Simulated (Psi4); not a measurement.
# OH (SMILES [OH]): UOMP2/aug-cc-pVTZ (density fitting for correlation)

Aim: the vertical doublet–quartet gap of OH at UOMP2/aug-cc-pVTZ (density fitting for correlation), from 2 runs. 

The results are computed with Psi4 1.11.

**What is known from experiment.**

The best established values for the free radical concern the A ²Σ⁺–X ²Π transition. Comb-referenced laser-induced fluorescence on a cold molecular beam puts the v = 0 origin of A at 971954529.2 MHz for ¹⁶OH and at 973940524.8 MHz for ¹⁶OD, the latter with errors of 0.021 and 0.062 MHz [1]. These are origins of an effective Hamiltonian written in N². The stretch is softer in A than in X, so zero-point energy lowers the origin by roughly 280 cm⁻¹ in OH and 200 cm⁻¹ in OD relative to the difference between the potential minima.

For OD, a fit to earlier term values gives 32528.873 cm⁻¹, counted from the lowest X level [2]. This is about 42 cm⁻¹ above the beam value because the zero of energy differs.

The rotational constants of A (v = 0) are 508601.5809 ± 0.0053 MHz for OH and 271124.841 ± 0.013 MHz for OD [1]. For X (v = 0), a global fit from earlier work gives 555661.4693 and 296158.6891 MHz [1], while another set based on earlier data has 18.5504 and 9.8831 cm⁻¹ [2]. The two OH values differ by about 0.016 cm⁻¹, probably through the form of the Hamiltonian. The spin-orbit constant of X in OH, also from earlier data, is −139.0746 cm⁻¹ [2].

Hyperfine constants of A (v = 0) come from fits that join the beam lines to earlier splittings. For the proton, b_F is 772.077 ± 0.026 MHz and c is 161.732 ± 0.068 MHz; for the deuteron they are 118.468 ± 0.020 and 24.863 ± 0.056 MHz, with eQq₀ = 0.277 ± 0.026 MHz [1]. The ratios of H to D, near 6.5, are those expected from the nuclear moments.

The D ²Σ⁻ state was measured by vacuum-ultraviolet Fourier-transform absorption in discharges through water vapour and helium. Counted from the lowest X level, its v = 0 and v = 1 origins are 81798.3457 ± 0.0084 and 84361.745 ± 0.033 cm⁻¹ in OH, and 81904.8700 ± 0.0092 and 83813.5024 ± 0.0059 cm⁻¹ in OD [2]. The vibrational intervals are thus 2563.40 and 1908.63 cm⁻¹. In OD, B is 8.22893 ± 0.00045 cm⁻¹ for v = 0 and 8.0568 ± 0.0059 cm⁻¹ for v = 1 [2].

Matrix values are less direct. The OH stretch lies at 3548.5 cm⁻¹ in irradiated, carbon-doped solid argon at 10 K [4]. A harmonic frequency for the free radical should be roughly 190 cm⁻¹ higher, mostly through anharmonicity, with some 20 cm⁻¹ due to the matrix. In solid neon at 7 K, OH from photolysed trace water shows sharp lines at 308 and 283 nm [3], which match the 0–0 and 1–0 bands of A–X.

The most doubtful value for structural comparison is B = 15.201 ± 0.014 cm⁻¹ for D (v = 0) in OH, a locally perturbed level fitted with higher-order terms [2]. It is about two per cent below what mass scaling from OD gives.

Sources

[1] "Precision spectra of $A\, ^2\Sigma^+,v'=0 \leftarrow X\, ^2\Pi_{3/2},v''=0,J''=3/2$ transitions in $^{16}$OH and $^{16}$OD" (2018, arXiv:1805.10194)
[2] "High-resolution one-photon absorption spectroscopy of the $D\,{}^2\Sigma^- \leftarrow X\,{}^2\Pi$ system of radical OH and OD" (2017, arXiv:1709.02509)
[3] "Can neutral and ionized PAHs be carriers of the UV extinction bump and the diffuse interstellar bands?" (2011, arXiv:1108.2972)
[4] "Laboratory experiments on the low temperature formation of carbonaceous grains in the ISM" (2017, arXiv:1710.08445)

This is context; the session makes no direct comparison.

## Step 1: The system as given

The species is OH (2 atoms), meant as a doublet with charge 0. SMILES: `[OH]`. The shape is that of a PBE0-D4/def2-TZVP optimisation.

Bond lengths: O1–H2 0.973 Å.

## Step 2: The energy at UOMP2/aug-cc-pVTZ (density fitting for correlation)

The input, input.in:

```
memory 2200 mb

molecule system {
  0 2
  O      0.415880    -0.133150     0.214550
  H     -0.415880     0.133150    -0.214550
  symmetry c1
}

set {
  reference uhf
  puream true
  e_convergence 1e-09
  d_convergence 1e-08
  scf_type pk
  num_frozen_docc 1
  maxiter 100
}

E, wfn = energy("omp2/aug-cc-pVTZ", return_wfn=True)
print_variables()
```

Started as:

```
psi4 -n 1 input.in input.out
```

input.out:

```text
[...]
  Running in c1 symmetry.
[...]
  Nuclear repulsion =    4.350574239688279
[...]
  Multiplicity = 2
[...]
  Nalpha       = 5
  Nbeta        = 4
[...]
    Number of basis functions: 69
[...]
   @UHF iter   1:   -75.39738199122472   -7.48489e-01   3.34280e-03 ADIIS/DIIS
[...]
   @UHF iter  11:   -75.42151449135103   -2.58780e-11   8.80136e-09 DIIS
[...]
   @S^2 Observed:                7.571303205E-01
[...]
    Orbital Energies [Eh]
    ---------------------
    Alpha Occupied:
       1A    -20.641369     2A     -1.389189     3A     -0.682032
       4A     -0.658500     5A     -0.561604
    Alpha Virtual:
       6A      0.029803     7A      0.136305     8A      0.152845
       9A      0.162184    10A      0.183804    11A      0.262413
      12A      0.268551    13A      0.275063    14A      0.425656
      15A      0.629535    16A      0.638676    17A      0.649283
      18A      0.714500    19A      0.729188    20A      0.854131
      21A      0.874749    22A      0.881406    23A      0.927186
      24A      0.937636    25A      0.938708    26A      0.980750
[...]
  @UHF Final Energy:   -75.42151449135103
   => Energetics <=
    Nuclear Repulsion Energy =              4.3505742396882789
    One-Electron Energy =                -112.6274997751433915
    Two-Electron Energy =                  32.8554110441040805
    Total Energy =                        -75.4215144913510187
  UHF NO Occupations:
  HONO-2 :    3  A 1.9991881
  HONO-1 :    4  A 1.9978662
[...]
 Multipole Moments:
 ------------------------------------------------------------------------------------
     Multipole            Electronic (a.u.)      Nuclear  (a.u.)        Total (a.u.)
 ------------------------------------------------------------------------------------
 L = 1.  Multiply by 2.5417464519 to convert [e a0] to [Debye]
 Dipole X            :         -0.0000000            0.0000000           -0.0000000
 Dipole Y            :         -0.0000000           -0.0000000           -0.0000000
 Dipole Z            :          0.1639745           -0.8578758           -0.6939012
 Magnitude           :                                                    0.6939012
[...]
	Warning: cc_lambda option is changed to TRUE
	For this residual convergence, default PCG convergence is:     1.00e-07
[...]
	DF-SCS-MP2 Total Energy (a.u.)     :   -75.62571473261664
	DF-SOS-MP2 Total Energy (a.u.)     :   -75.62543670942001
[...]
	DF-SCS-OMP2 Total Energy (a.u.)    :   -75.62739377921217
	DF-SOS-OMP2 Total Energy (a.u.)    :   -75.61108358541654
	DF-SCS(N)-OMP2 Total Energy (a.u.) :   -75.50577676082371
[...]
	DF-OMP2 Total Energy (a.u.)        :   -75.62811005883030
[...]
```

Run time: 3.6 s. Hardware: 1 thread of Intel Xeon 6975P-C (Granite Rapids), shared host; peak memory 0.25 GiB.

## Step 3: The quartet at the same level

The input, calc.py:

```python
import psi4

psi4.set_memory(2200000000)
psi4.set_num_threads(1)
psi4.core.set_output_file('run.log', False)

mol = psi4.geometry("""
0 4
O      0.415880    -0.133150     0.214550
H     -0.415880     0.133150    -0.214550
symmetry c1
""")

psi4.set_options({
    'reference': 'uhf',
    'puream': True,
    'e_convergence': 1e-09,
    'd_convergence': 1e-08,
    'scf_type': 'pk',
    'num_frozen_docc': 1,
    'maxiter': 100,
})

e = psi4.energy("omp2/aug-cc-pVTZ")
print(f'omp2/aug-cc-pVTZ energy: {e:.10f} Eh')
```

Started as:

```
python calc.py
```

run.log:

```text
[...]
  Running in c1 symmetry.
[...]
  Nuclear repulsion =    4.350574239688279
[...]
  Multiplicity = 4
[...]
  Nalpha       = 6
  Nbeta        = 3
[...]
    Number of basis functions: 69
[...]
   @UHF iter   1:   -75.10678574877642   -4.57893e-01   5.40956e-03 DIIS/ADIIS
[...]
   @UHF iter  12:   -75.19506815574202   -5.67013e-12   3.79922e-09 DIIS
[...]
   @S^2 Observed:                3.759556761E+00
[...]
    Orbital Energies [Eh]
    ---------------------
    Alpha Occupied:
       1A    -20.945067     2A     -1.698930     3A     -0.942989
       4A     -0.930220     5A     -0.930220     6A     -0.197046
    Alpha Virtual:
       7A      0.066900     8A      0.097525     9A      0.097525
      10A      0.119013    11A      0.206230    12A      0.239263
      13A      0.239263    14A      0.363205    15A      0.531705
      16A      0.531705    17A      0.557333    18A      0.637102
      19A      0.637102    20A      0.743782    21A      0.743782
      22A      0.782223    23A      0.815074    24A      0.895753
      25A      0.895753    26A      0.936209    27A      0.936209
[...]
  @UHF Final Energy:   -75.19506815574202
   => Energetics <=
    Nuclear Repulsion Energy =              4.3505742396882789
    One-Electron Energy =                -110.4152164469346928
    Two-Electron Energy =                  30.8695740515043973
    Total Energy =                        -75.1950681557420069
  UHF NO Occupations:
  HONO-2 :    4  A 1.0000000
  HONO-1 :    5  A 1.0000000
[...]
 Multipole Moments:
 ------------------------------------------------------------------------------------
     Multipole            Electronic (a.u.)      Nuclear  (a.u.)        Total (a.u.)
 ------------------------------------------------------------------------------------
 L = 1.  Multiply by 2.5417464519 to convert [e a0] to [Debye]
 Dipole X            :          0.0000000            0.0000000            0.0000000
 Dipole Y            :         -0.0000000           -0.0000000           -0.0000000
 Dipole Z            :          2.1709865           -0.8578758            1.3131107
 Magnitude           :                                                    1.3131107
[...]
	Warning: cc_lambda option is changed to TRUE
	For this residual convergence, default PCG convergence is:     1.00e-07
[...]
	DF-SCS-MP2 Total Energy (a.u.)     :   -75.34536782099515
	DF-SOS-MP2 Total Energy (a.u.)     :   -75.34365074722220
[...]
	DF-SCS-OMP2 Total Energy (a.u.)    :   -75.34670403524593
	DF-SOS-OMP2 Total Energy (a.u.)    :   -75.33321756335640
	DF-SCS(N)-OMP2 Total Energy (a.u.) :   -75.26482879545026
[...]
	DF-OMP2 Total Energy (a.u.)        :   -75.35041075578121
[...]
```

The script printed:

```text
omp2/aug-cc-pVTZ energy: -75.3504107558 Eh
```

Run time: 4.5 s. Hardware: 1 thread of Intel Xeon 6975P-C (Granite Rapids), shared host; peak memory 0.25 GiB.

## Step 4: Summary of results

At UOMP2/aug-cc-pVTZ (density fitting for correlation), 1 core orbital frozen:

| quantity | value |
| --- | --- |
| doublet: total energy | -75.62811 Eh |
| doublet: HOMO energy (Hartree–Fock orbitals) (highest over α and β) | -13.97 eV |
| doublet: LUMO energy (Hartree–Fock orbitals) (lowest over α and β) | 0.81 eV |
| doublet: correlation energy (1 core orbital frozen) | -206.6 mEh |
| doublet: ⟨S²⟩ of the reference determinant | 0.757 |
| quartet: total energy | -75.35041 Eh |
| quartet: HOMO energy (Hartree–Fock orbitals) (highest over α and β) | -5.36 eV |
| quartet: LUMO energy (Hartree–Fock orbitals) (lowest over α and β) | -1.89 eV |
| quartet: correlation energy (1 core orbital frozen) | -155.3 mEh |
| quartet: ⟨S²⟩ of the reference determinant | 3.760 |
| vertical energy of the quartet above the doublet | 7.557 eV |

At this shape the quartet lies 7.56 eV (729 kJ/mol) above the doublet.
